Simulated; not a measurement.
**BF (singlet): wB97M-V, HSE06 over a scan of the distance B1–F2, 6-31G**

Aim: run BF (singlet) with these functionals over a scan of the distance B1–F2, and hold them against the top wave-function level at the same points.

Method: 6-31G, all electrons in the functionals; program: unnamed code, Gaussian basis.

Plan: wB97M-V, HSE06, at 1.019 Å; 1.117 Å; 1.263 Å; 1.411 Å; 1.532 Å; 1.707 Å; 2.018 Å; 2.335 Å; 2.801 Å; 3.379 Å; 4.284 Å.

32 further runs of the same task are left out: 12 for a known fault of the program, 18 that didn't finish, 2 set aside as unsound or not needed. Runs told in other sessions of the task aren't counted.

## 1. What is computed

The geometry derives from a PBE0/def2-TZVP stationary point (not a proven minimum). One bond is set to the value named and the two fragments are kept rigid.

2 atoms, charge 0, spin multiplicity 1.

Atoms are counted from 1 here; the program's logs count them from 0.

Bond lengths: B1–F2 1.263 Å.

No dispersion term is added; wB97M-V holds VV10 nonlocal correlation. HSE06 is the plane-wave form.

The geometry shown and the zero of energy belong to the point 1.263 Å. The yardstick, FCI, and other wave-function levels (R restricted, U unrestricted, valence and pair active spaces) come from earlier runs.

## 2. wB97M-V, 1.019 Å

File in.yaml:

```yaml
crystal:
  periodic: [false, false, false]
  atoms:
    - {symbol: B, position_ang: [0.000000, 0.000000, 0.000000]}
    - {symbol: F, position_ang: [0.000000, 0.000000, 1.019000]}
basis:
  gaussian: {orbitals: 6-31G}
hamiltonian: {xc: {name: wB97M-V}}
output: {forces: true, orbitals: {seedname: orbitals}}
```

Command:

```sh
dft run in.yaml --threads 1 --pin off --events-out ev --progress --plain --max-ram 2393MiB
```

Log, cut to the lines that bear on the results:

```text
Functional definition: wB97M-V
  name "wB97M-V"
  cite "Mardirossian & Head-Gordon, J. Chem. Phys. 144, 214110 (2016) doi:10.1063/1.4952647"
  cite "Becke, J. Chem. Phys. 107, 8554 (1997) doi:10.1063/1.475007"
  cite "Vydrov & Van Voorhis, J. Chem. Phys. 133, 244103 (2010) doi:10.1063/1.3521275"
  # Of w^i u^j: cxij and so on, Table III.
[...]
  gx(w, u) = 1 - cx + cx01*u + cx10*w
  gss(w, u) = css00 + css04*u^4 + css10*w + css20*w^2 + css43*w^4*u^3
  gos(w, u) = cos00 + cos10*w + (cos20 + cos21*u)*w^2 + (cos60 + cos61*u)*w^6
[...]
      + integral(e_c_pw_mod_opposite_spin*gos(b97_w_opposite, b97_u_opposite)) + vv10(b, c)
202 factors; integrals over basis functions are off by at most 9.0e-5 eV
75 factors; integrals over basis functions are off by at most 4.6e-6 eV
[...]
mean field -3386.49380487 eV, -124.4513518810 hartree, gradient 1.7e-5 eV, S^2 0.000000; 0 other end points of the search recorded, 0 dependent functions left out
[...]
reference -3386.49382406 eV, -124.4513525862 hartree; 7, 7 occupied and 11, 11 virtual orbitals, 202 factors
Total energy: -3386.49382406 eV, -124.4513525862 hartree
Atom 0 at     0.000000     0.000000     0.000000 Å, force     0.000000    -0.000000   -35.276144 eV/Å
Atom 1 at     0.000000     0.000000     1.019000 Å, force     0.000000     0.000000    35.276144 eV/Å
Dipole moment:     0.000000    -0.000000     0.354835 e Å
```

It took 1 s on 1 thread of Arm Neoverse V1, shared host.

## 3. wB97M-V, 1.117 Å

Changes to in.yaml since step 2:

```diff
@@ -4,3 +4,3 @@
     - {symbol: B, position_ang: [0.000000, 0.000000, 0.000000]}
-    - {symbol: F, position_ang: [0.000000, 0.000000, 1.019000]}
+    - {symbol: F, position_ang: [0.000000, 0.000000, 1.117000]}
 basis:
```

The command is unchanged.

Log, cut to the lines that bear on the results:

```text
Functional definition: wB97M-V
  name "wB97M-V"
  cite "Mardirossian & Head-Gordon, J. Chem. Phys. 144, 214110 (2016) doi:10.1063/1.4952647"
  cite "Becke, J. Chem. Phys. 107, 8554 (1997) doi:10.1063/1.475007"
  cite "Vydrov & Van Voorhis, J. Chem. Phys. 133, 244103 (2010) doi:10.1063/1.3521275"
  # Of w^i u^j: cxij and so on, Table III.
[...]
  gx(w, u) = 1 - cx + cx01*u + cx10*w
  gss(w, u) = css00 + css04*u^4 + css10*w + css20*w^2 + css43*w^4*u^3
  gos(w, u) = cos00 + cos10*w + (cos20 + cos21*u)*w^2 + (cos60 + cos61*u)*w^6
[...]
      + integral(e_c_pw_mod_opposite_spin*gos(b97_w_opposite, b97_u_opposite)) + vv10(b, c)
201 factors; integrals over basis functions are off by at most 1.0e-4 eV
75 factors; integrals over basis functions are off by at most 5.5e-6 eV
[...]
mean field -3388.94356427 eV, -124.5413788785 hartree, gradient 1.9e-5 eV, S^2 0.000000; 0 other end points of the search recorded, 0 dependent functions left out
[...]
reference -3388.94358329 eV, -124.5413795773 hartree; 7, 7 occupied and 11, 11 virtual orbitals, 201 factors
Total energy: -3388.94358329 eV, -124.5413795773 hartree
Atom 0 at     0.000000     0.000000     0.000000 Å, force    -0.000000     0.000000   -16.574788 eV/Å
Atom 1 at     0.000000     0.000000     1.117000 Å, force     0.000000    -0.000000    16.574788 eV/Å
Dipole moment:     0.000000     0.000000     0.273913 e Å
```

Run time: 1 s. Hardware: 1 thread of Arm Neoverse V1, shared host.

## 4. wB97M-V, 1.263 Å

File in.yaml:

```yaml
crystal:
  periodic: [false, false, false]
  atoms:
    - {symbol: B, position_ang: [0.000000, 0.000000, 0.000000]}
    - {symbol: F, position_ang: [0.000000, 0.000000, 1.263100]}
basis:
  gaussian: {orbitals: 6-31G}
hamiltonian: {xc: {name: wB97M-V}}
output: {orbitals: {seedname: orbitals}}
```

Launched as before.

Log, cut to the lines that bear on the results:

```text
Functional definition: wB97M-V
  name "wB97M-V"
  cite "Mardirossian & Head-Gordon, J. Chem. Phys. 144, 214110 (2016) doi:10.1063/1.4952647"
  cite "Becke, J. Chem. Phys. 107, 8554 (1997) doi:10.1063/1.475007"
  cite "Vydrov & Van Voorhis, J. Chem. Phys. 133, 244103 (2010) doi:10.1063/1.3521275"
  # Of w^i u^j: cxij and so on, Table III.
[...]
  gx(w, u) = 1 - cx + cx01*u + cx10*w
  gss(w, u) = css00 + css04*u^4 + css10*w + css20*w^2 + css43*w^4*u^3
  gos(w, u) = cos00 + cos10*w + (cos20 + cos21*u)*w^2 + (cos60 + cos61*u)*w^6
[...]
      + integral(e_c_pw_mod_opposite_spin*gos(b97_w_opposite, b97_u_opposite)) + vv10(b, c)
201 factors; integrals over basis functions are off by at most 1.2e-4 eV
75 factors; integrals over basis functions are off by at most 7.4e-6 eV
[...]
mean field -3390.23238117 eV, -124.5887420258 hartree, gradient 1.1e-5 eV, S^2 0.000000; 0 other end points of the search recorded, 0 dependent functions left out
reference -3390.23239986 eV, -124.5887427129 hartree; 7, 7 occupied and 11, 11 virtual orbitals, 201 factors
Total energy: -3390.23239986 eV, -124.5887427129 hartree
```

Wall time 0.78 s (1 thread of Arm Neoverse V1, shared host).

## 5. wB97M-V, 1.411 Å

Changes to in.yaml since step 4:

```diff
@@ -4,3 +4,3 @@
     - {symbol: B, position_ang: [0.000000, 0.000000, 0.000000]}
-    - {symbol: F, position_ang: [0.000000, 0.000000, 1.263100]}
+    - {symbol: F, position_ang: [0.000000, 0.000000, 1.411000]}
 basis:
```

Launched as before.

Log, cut to the lines that bear on the results:

```text
Functional definition: wB97M-V
  name "wB97M-V"
  cite "Mardirossian & Head-Gordon, J. Chem. Phys. 144, 214110 (2016) doi:10.1063/1.4952647"
  cite "Becke, J. Chem. Phys. 107, 8554 (1997) doi:10.1063/1.475007"
  cite "Vydrov & Van Voorhis, J. Chem. Phys. 133, 244103 (2010) doi:10.1063/1.3521275"
  # Of w^i u^j: cxij and so on, Table III.
[...]
  gx(w, u) = 1 - cx + cx01*u + cx10*w
  gss(w, u) = css00 + css04*u^4 + css10*w + css20*w^2 + css43*w^4*u^3
  gos(w, u) = cos00 + cos10*w + (cos20 + cos21*u)*w^2 + (cos60 + cos61*u)*w^6
[...]
      + integral(e_c_pw_mod_opposite_spin*gos(b97_w_opposite, b97_u_opposite)) + vv10(b, c)
201 factors; integrals over basis functions are off by at most 1.6e-4 eV
75 factors; integrals over basis functions are off by at most 9.0e-6 eV
[...]
mean field -3390.19717877 eV, -124.5874483618 hartree, gradient 2.0e-5 eV, S^2 0.000000; 0 other end points of the search recorded, 0 dependent functions left out
reference -3390.19719713 eV, -124.5874490364 hartree; 7, 7 occupied and 11, 11 virtual orbitals, 201 factors
Total energy: -3390.19719713 eV, -124.5874490364 hartree
```

It took 0.87 s on 1 thread of Arm Neoverse V1, shared host.

From 1.263 Å: +3.4 kJ/mol.

## 6. wB97M-V, 1.532 Å

Changes to in.yaml since step 5:

```diff
@@ -4,3 +4,3 @@
     - {symbol: B, position_ang: [0.000000, 0.000000, 0.000000]}
-    - {symbol: F, position_ang: [0.000000, 0.000000, 1.411000]}
+    - {symbol: F, position_ang: [0.000000, 0.000000, 1.532000]}
 basis:
```

Launched as before.

Log, cut to the lines that bear on the results:

```text
Functional definition: wB97M-V
  name "wB97M-V"
  cite "Mardirossian & Head-Gordon, J. Chem. Phys. 144, 214110 (2016) doi:10.1063/1.4952647"
  cite "Becke, J. Chem. Phys. 107, 8554 (1997) doi:10.1063/1.475007"
  cite "Vydrov & Van Voorhis, J. Chem. Phys. 133, 244103 (2010) doi:10.1063/1.3521275"
  # Of w^i u^j: cxij and so on, Table III.
[...]
  gx(w, u) = 1 - cx + cx01*u + cx10*w
  gss(w, u) = css00 + css04*u^4 + css10*w + css20*w^2 + css43*w^4*u^3
  gos(w, u) = cos00 + cos10*w + (cos20 + cos21*u)*w^2 + (cos60 + cos61*u)*w^6
[...]
      + integral(e_c_pw_mod_opposite_spin*gos(b97_w_opposite, b97_u_opposite)) + vv10(b, c)
201 factors; integrals over basis functions are off by at most 1.9e-4 eV
75 factors; integrals over basis functions are off by at most 9.7e-6 eV
[...]
mean field -3389.74027859 eV, -124.5706575898 hartree, gradient 1.7e-5 eV, S^2 0.000000; 0 other end points of the search recorded, 0 dependent functions left out
reference -3389.74029681 eV, -124.5706582591 hartree; 7, 7 occupied and 11, 11 virtual orbitals, 201 factors
Total energy: -3389.74029681 eV, -124.5706582591 hartree
```

Run time: 0.88 s. Hardware: 1 thread of Arm Neoverse V1, shared host.

From 1.263 Å: +47.5 kJ/mol.

## 7. wB97M-V, 1.707 Å

File in.yaml:

```yaml
crystal:
  periodic: [false, false, false]
  atoms:
    - {symbol: B, position_ang: [0.000000, 0.000000, 0.000000]}
    - {symbol: F, position_ang: [0.000000, 0.000000, 1.707000]}
basis:
  gaussian: {orbitals: 6-31G}
magnetization: {spin_polarized: true, initial_magnetization: 0}
hamiltonian: {xc: {name: wB97M-V}}
output: {forces: true, orbitals: {seedname: orbitals}}
```

The command is unchanged.

Log, cut to the lines that bear on the results:

```text
Functional definition: wB97M-V
  name "wB97M-V"
  cite "Mardirossian & Head-Gordon, J. Chem. Phys. 144, 214110 (2016) doi:10.1063/1.4952647"
  cite "Becke, J. Chem. Phys. 107, 8554 (1997) doi:10.1063/1.475007"
  cite "Vydrov & Van Voorhis, J. Chem. Phys. 133, 244103 (2010) doi:10.1063/1.3521275"
  # Of w^i u^j: cxij and so on, Table III.
[...]
  gx(w, u) = 1 - cx + cx01*u + cx10*w
  gss(w, u) = css00 + css04*u^4 + css10*w + css20*w^2 + css43*w^4*u^3
  gos(w, u) = cos00 + cos10*w + (cos20 + cos21*u)*w^2 + (cos60 + cos61*u)*w^6
[...]
      + integral(e_c_pw_mod_opposite_spin*gos(b97_w_opposite, b97_u_opposite)) + vv10(b, c)
201 factors; integrals over basis functions are off by at most 2.4e-4 eV
75 factors; integrals over basis functions are off by at most 1.0e-5 eV
[...]
mean field -3388.83048702 eV, -124.5372233663 hartree, gradient 6.3e-5 eV, S^2 0.000000; 0 other end points of the search recorded, 0 dependent functions left out
[...]
reference -3388.83050533 eV, -124.5372240389 hartree; 7, 7 occupied and 11, 11 virtual orbitals, 201 factors
Total energy: -3388.83050533 eV, -124.5372240389 hartree
Atom 0 at     0.000000     0.000000     0.000000 Å, force     0.000000    -0.000000     5.517989 eV/Å
Atom 1 at     0.000000     0.000000     1.707000 Å, force    -0.000000     0.000000    -5.517989 eV/Å
Dipole moment:     0.000000     0.000000    -0.333834 e Å
```

Wall time 1.6 s (1 thread of Arm Neoverse V1, shared host).

From the report: ⟨S²⟩ of the determinant 0.000 (pure singlet: 0.00).

From 1.263 Å: +135.3 kJ/mol.

## 8. wB97M-V, 2.018 Å

Changes to in.yaml since step 7:

```diff
@@ -4,3 +4,3 @@
     - {symbol: B, position_ang: [0.000000, 0.000000, 0.000000]}
-    - {symbol: F, position_ang: [0.000000, 0.000000, 1.707000]}
+    - {symbol: F, position_ang: [0.000000, 0.000000, 2.018000]}
 basis:
```

Same command.

Log, cut to the lines that bear on the results:

```text
Functional definition: wB97M-V
  name "wB97M-V"
  cite "Mardirossian & Head-Gordon, J. Chem. Phys. 144, 214110 (2016) doi:10.1063/1.4952647"
  cite "Becke, J. Chem. Phys. 107, 8554 (1997) doi:10.1063/1.475007"
  cite "Vydrov & Van Voorhis, J. Chem. Phys. 133, 244103 (2010) doi:10.1063/1.3521275"
  # Of w^i u^j: cxij and so on, Table III.
[...]
  gx(w, u) = 1 - cx + cx01*u + cx10*w
  gss(w, u) = css00 + css04*u^4 + css10*w + css20*w^2 + css43*w^4*u^3
  gos(w, u) = cos00 + cos10*w + (cos20 + cos21*u)*w^2 + (cos60 + cos61*u)*w^6
[...]
      + integral(e_c_pw_mod_opposite_spin*gos(b97_w_opposite, b97_u_opposite)) + vv10(b, c)
201 factors; integrals over basis functions are off by at most 2.3e-4 eV
75 factors; integrals over basis functions are off by at most 1.0e-5 eV
[...]
mean field -3387.14610197 eV, -124.4753233574 hartree, gradient 8.8e-5 eV, S^2 0.000000; 0 other end points of the search recorded, 0 dependent functions left out
[...]
reference -3387.14612085 eV, -124.4753240513 hartree; 7, 7 occupied and 11, 11 virtual orbitals, 201 factors
Total energy: -3387.14612085 eV, -124.4753240513 hartree
Atom 0 at     0.000000     0.000000     0.000000 Å, force     0.000000    -0.000000     5.115235 eV/Å
Atom 1 at     0.000000     0.000000     2.018000 Å, force    -0.000000    -0.000000    -5.115235 eV/Å
Dipole moment:     0.000000    -0.000000    -0.660700 e Å
```

Run time: 1.4 s. Hardware: 1 thread of Arm Neoverse V1, shared host.

From the report: ⟨S²⟩ of the determinant 0.000 (pure singlet: 0.00).

From 1.263 Å: +297.8 kJ/mol.

## 9. wB97M-V, 2.335 Å

File in.yaml:

```yaml
crystal:
  periodic: [false, false, false]
  atoms:
    - {symbol: B, position_ang: [0.000000, 0.000000, 0.000000]}
    - {symbol: F, position_ang: [0.000000, 0.000000, 2.335000]}
basis:
  gaussian: {orbitals: 6-31G}
magnetization: {spin_polarized: true, initial_magnetization: 0}
hamiltonian: {xc: {name: wB97M-V}}
output: {orbitals: {seedname: orbitals}}
```

Launched as before.

Log, cut to the lines that bear on the results:

```text
Functional definition: wB97M-V
  name "wB97M-V"
  cite "Mardirossian & Head-Gordon, J. Chem. Phys. 144, 214110 (2016) doi:10.1063/1.4952647"
  cite "Becke, J. Chem. Phys. 107, 8554 (1997) doi:10.1063/1.475007"
  cite "Vydrov & Van Voorhis, J. Chem. Phys. 133, 244103 (2010) doi:10.1063/1.3521275"
  # Of w^i u^j: cxij and so on, Table III.
[...]
  gx(w, u) = 1 - cx + cx01*u + cx10*w
  gss(w, u) = css00 + css04*u^4 + css10*w + css20*w^2 + css43*w^4*u^3
  gos(w, u) = cos00 + cos10*w + (cos20 + cos21*u)*w^2 + (cos60 + cos61*u)*w^6
[...]
      + integral(e_c_pw_mod_opposite_spin*gos(b97_w_opposite, b97_u_opposite)) + vv10(b, c)
201 factors; integrals over basis functions are off by at most 2.6e-4 eV
75 factors; integrals over basis functions are off by at most 1.1e-5 eV
[...]
mean field -3385.67352437 eV, -124.4212071285 hartree, gradient 3.6e-5 eV, S^2 0.000000; 1 other end points of the search recorded, 0 dependent functions left out
reference -3385.67354370 eV, -124.4212078390 hartree; 7, 7 occupied and 11, 11 virtual orbitals, 201 factors
Total energy: -3385.67354370 eV, -124.4212078390 hartree
```

It took 1.5 s on 1 thread of Arm Neoverse V1, shared host.

From the report: ⟨S²⟩ of the determinant 0.000 (pure singlet: 0.00).

From 1.263 Å: +439.9 kJ/mol.

## 10. wB97M-V, 2.801 Å

File in.yaml:

```yaml
crystal:
  periodic: [false, false, false]
  atoms:
    - {symbol: B, position_ang: [0.000000, 0.000000, 0.000000]}
    - {symbol: F, position_ang: [0.000000, 0.000000, 2.801000]}
basis:
  gaussian: {orbitals: 6-31G}
magnetization: {spin_polarized: true, initial_magnetization: 0}
hamiltonian: {xc: {name: wB97M-V}}
output: {forces: true, orbitals: {seedname: orbitals}}
```

Same command.

Log, cut to the lines that bear on the results:

```text
Functional definition: wB97M-V
  name "wB97M-V"
  cite "Mardirossian & Head-Gordon, J. Chem. Phys. 144, 214110 (2016) doi:10.1063/1.4952647"
  cite "Becke, J. Chem. Phys. 107, 8554 (1997) doi:10.1063/1.475007"
  cite "Vydrov & Van Voorhis, J. Chem. Phys. 133, 244103 (2010) doi:10.1063/1.3521275"
  # Of w^i u^j: cxij and so on, Table III.
[...]
  gx(w, u) = 1 - cx + cx01*u + cx10*w
  gss(w, u) = css00 + css04*u^4 + css10*w + css20*w^2 + css43*w^4*u^3
  gos(w, u) = cos00 + cos10*w + (cos20 + cos21*u)*w^2 + (cos60 + cos61*u)*w^6
[...]
      + integral(e_c_pw_mod_opposite_spin*gos(b97_w_opposite, b97_u_opposite)) + vv10(b, c)
201 factors; integrals over basis functions are off by at most 2.9e-4 eV
75 factors; integrals over basis functions are off by at most 1.1e-5 eV
[...]
mean field -3384.26523791 eV, -124.3694535560 hartree, gradient 1.4e-5 eV, S^2 0.461191; 4 other end points of the search recorded, 0 dependent functions left out
[...]
reference -3384.26525746 eV, -124.3694542743 hartree; 7, 7 occupied and 11, 11 virtual orbitals, 201 factors
Total energy: -3384.26525746 eV, -124.3694542743 hartree
Atom 0 at     0.000000     0.000000     0.000000 Å, force    -0.000000     0.000000     1.864996 eV/Å
Atom 1 at     0.000000     0.000000     2.801000 Å, force     0.000000     0.000000    -1.864996 eV/Å
Dipole moment:     0.000000     0.000000    -0.954014 e Å
```

Wall time 3.8 s (1 thread of Arm Neoverse V1, shared host).

From the report: ⟨S²⟩ of the determinant 0.461 (pure singlet: 0.00).

From 1.263 Å: +575.7 kJ/mol.

## 11. wB97M-V, 3.379 Å

File in.yaml:

```yaml
crystal:
  periodic: [false, false, false]
  atoms:
    - {symbol: B, position_ang: [0.000000, 0.000000, 0.000000]}
    - {symbol: F, position_ang: [0.000000, 0.000000, 3.379000]}
basis:
  gaussian: {orbitals: 6-31G}
magnetization: {spin_polarized: true, initial_magnetization: 0}
hamiltonian: {xc: {name: wB97M-V}}
output: {orbitals: {seedname: orbitals}}
```

The command is unchanged.

Log, cut to the lines that bear on the results:

```text
Functional definition: wB97M-V
  name "wB97M-V"
  cite "Mardirossian & Head-Gordon, J. Chem. Phys. 144, 214110 (2016) doi:10.1063/1.4952647"
  cite "Becke, J. Chem. Phys. 107, 8554 (1997) doi:10.1063/1.475007"
  cite "Vydrov & Van Voorhis, J. Chem. Phys. 133, 244103 (2010) doi:10.1063/1.3521275"
  # Of w^i u^j: cxij and so on, Table III.
[...]
  gx(w, u) = 1 - cx + cx01*u + cx10*w
  gss(w, u) = css00 + css04*u^4 + css10*w + css20*w^2 + css43*w^4*u^3
  gos(w, u) = cos00 + cos10*w + (cos20 + cos21*u)*w^2 + (cos60 + cos61*u)*w^6
[...]
      + integral(e_c_pw_mod_opposite_spin*gos(b97_w_opposite, b97_u_opposite)) + vv10(b, c)
201 factors; integrals over basis functions are off by at most 5.0e-4 eV
75 factors; integrals over basis functions are off by at most 1.2e-5 eV
[...]
mean field -3383.53569109 eV, -124.3426432046 hartree, gradient 5.1e-6 eV, S^2 0.744150; 6 other end points of the search recorded, 0 dependent functions left out
reference -3383.53571120 eV, -124.3426439437 hartree; 7, 7 occupied and 11, 11 virtual orbitals, 201 factors
Total energy: -3383.53571120 eV, -124.3426439437 hartree
```

Run time: 5.5 s. Hardware: 1 thread of Arm Neoverse V1, shared host.

From the report: ⟨S²⟩ of the determinant 0.744 (pure singlet: 0.00). The determinant of wB97M-V (⟨S²⟩ 0.74) is far from a pure spin state, so its energy mixes those of several spin states; that is harmless only where they are near-degenerate.

From 1.263 Å: +646.1 kJ/mol.

## 12. wB97M-V, 4.284 Å

File in.yaml:

```yaml
crystal:
  periodic: [false, false, false]
  atoms:
    - {symbol: B, position_ang: [0.000000, 0.000000, 0.000000]}
    - {symbol: F, position_ang: [0.000000, 0.000000, 4.284000]}
basis:
  gaussian: {orbitals: 6-31G}
magnetization: {spin_polarized: true, initial_magnetization: 0}
hamiltonian: {xc: {name: wB97M-V}}
output: {forces: true, orbitals: {seedname: orbitals}}
```

Launched as before.

Log, cut to the lines that bear on the results:

```text
Functional definition: wB97M-V
  name "wB97M-V"
  cite "Mardirossian & Head-Gordon, J. Chem. Phys. 144, 214110 (2016) doi:10.1063/1.4952647"
  cite "Becke, J. Chem. Phys. 107, 8554 (1997) doi:10.1063/1.475007"
  cite "Vydrov & Van Voorhis, J. Chem. Phys. 133, 244103 (2010) doi:10.1063/1.3521275"
  # Of w^i u^j: cxij and so on, Table III.
[...]
  gx(w, u) = 1 - cx + cx01*u + cx10*w
  gss(w, u) = css00 + css04*u^4 + css10*w + css20*w^2 + css43*w^4*u^3
  gos(w, u) = cos00 + cos10*w + (cos20 + cos21*u)*w^2 + (cos60 + cos61*u)*w^6
[...]
      + integral(e_c_pw_mod_opposite_spin*gos(b97_w_opposite, b97_u_opposite)) + vv10(b, c)
201 factors; integrals over basis functions are off by at most 1.4e-4 eV
75 factors; integrals over basis functions are off by at most 1.3e-5 eV
[...]
mean field -3383.15447005 eV, -124.3286335899 hartree, gradient 1.2e-6 eV, S^2 0.940196; 4 other end points of the search recorded, 0 dependent functions left out
[...]
reference -3383.15449118 eV, -124.3286343664 hartree; 7, 7 occupied and 11, 11 virtual orbitals, 201 factors
Total energy: -3383.15449118 eV, -124.3286343664 hartree
Atom 0 at     0.000000     0.000000     0.000000 Å, force    -0.000000    -0.000000     0.149770 eV/Å
Atom 1 at     0.000000     0.000000     4.284000 Å, force    -0.000000    -0.000000    -0.149770 eV/Å
Dipole moment:    -0.000000     0.000000    -0.247796 e Å
```

Run time: 6 s. Hardware: 1 thread of Arm Neoverse V1, shared host.

From the report: ⟨S²⟩ of the determinant 0.940 (pure singlet: 0.00). The determinant of wB97M-V (⟨S²⟩ 0.94) is far from a pure spin state, so its energy mixes those of several spin states; that is harmless only where they are near-degenerate.

From 1.263 Å: +682.9 kJ/mol.

## 13. HSE06, 1.019 Å

File in.yaml:

```yaml
crystal:
  periodic: [false, false, false]
  atoms:
    - {symbol: B, position_ang: [0.000000, 0.000000, 0.000000]}
    - {symbol: F, position_ang: [0.000000, 0.000000, 1.019000]}
basis:
  gaussian: {orbitals: 6-31G}
hamiltonian: {xc: {name: HSE06}}
```

Same command.

Log, cut to the lines that bear on the results:

```text
Functional definition: HSE06
  name "HSE06"
  cite "Heyd, Scuseria & Ernzerhof, J. Chem. Phys. 118, 8207 (2003) doi:10.1063/1.1564060"
  cite "Krukau, Vydrov, Izmaylov & Scuseria, J. Chem. Phys. 125, 224106 (2006) doi:10.1063/1.2404663"
  cite "Heyd & Scuseria, J. Chem. Phys. 120, 7274 (2004) doi:10.1063/1.1668634"
  cite "Ernzerhof & Perdew, J. Chem. Phys. 109, 3313 (1998) doi:10.1063/1.476928"
  cite "Perdew, Burke & Ernzerhof, Phys. Rev. Lett. 77, 3865 (1996) doi:10.1103/PhysRevLett.77.3865"
  parent pbe
[...]
  # The whole range is PBE's own exchange, as in plane waves. The composition of these papers is wPBEh.
[...]
202 factors; integrals over basis functions are off by at most 9.0e-5 eV
25 factors; integrals over basis functions are off by at most 3.9e-7 eV
[...]
mean field -3383.48866366 eV, -124.3409149785 hartree, gradient 1.1e-5 eV, S^2 0.000000; 0 other end points of the search recorded, 0 dependent functions left out
reference -3383.48868044 eV, -124.3409155952 hartree; 7, 7 occupied and 11, 11 virtual orbitals, 202 factors
Total energy: -3383.48868044 eV, -124.3409155952 hartree
```

It took 0.3 s on 1 thread of Arm Neoverse V1, shared host.

[end of part 1 of 2]
